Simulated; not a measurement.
GaSb:
Space group F-43m (No. 216); a = b = c = 6.2138 Å, α = β = γ = 90.00°

| atom | site | symmetry | x | y | z |
|---|---|---|---|---|---|
| Sb | 4c | -43m | 0.2500 | 0.2500 | 0.2500 |
| Ga | 4a | -43m | 0.0000 | 0.0000 | 0.0000 |
(The calculation used a cell of 2 atoms; values per cell refer to that cell.)

Relaxed with PBE. The unnamed program at the PBE level (PAW) gives no gap.

Q: What gap does HSE06 give on the same cell (PAW)?

A: 0.45 eV. The hybrid was solved on a coarser mesh and at special points; its gap is the smallest among all of these. On such a mesh it can open a false gap in a semimetal.

| k | v1 PBE | c1 PBE | v1 HSE06 | c1 HSE06 |
|---|---|---|---|---|
| Γ | 0.00 | 0.00 | 0.00 | 0.45 |
| X | -2.41 | 0.96 | … | … |
| L | -1.08 | 0.31 | … | … |
| W | -2.92 | 3.52 | … | … |
| K | -2.05 | 1.45 | … | … |

Q: Top valence (v1) and lowest conduction level (c1) in eV from each method's valence maximum (which need not be a listed point): supply the withheld HSE06 values.

A: 
- L, v1 HSE06: -1.17
- L, c1 HSE06: 0.91
- X, v1 HSE06: -2.63
- X, c1 HSE06: 1.48
- K, v1 HSE06: -2.23
- K, c1 HSE06: 2.00
- W, v1 HSE06: -3.16
- W, c1 HSE06: 4.32

Cost on shared cores: the PBE run (SCF on a 11×11×11 mesh, then bands and DOS) around 22 core-seconds (rough), the HSE06 run (SCF on 6×6×6, then a few points) roughly 90 core-seconds; the tasks are unlike.

Symmetry was held in the PBE relaxation; phonons on a q-mesh show no instability. The measured gap is 0.84 eV (E0, Γ; static lattice; as given in arXiv:2302.06325), which this level misses. Scalar-relativistic: spin–orbit coupling is off unless named, which matters more the heavier the elements.

Potentials: the later of the program's two PAW sets.
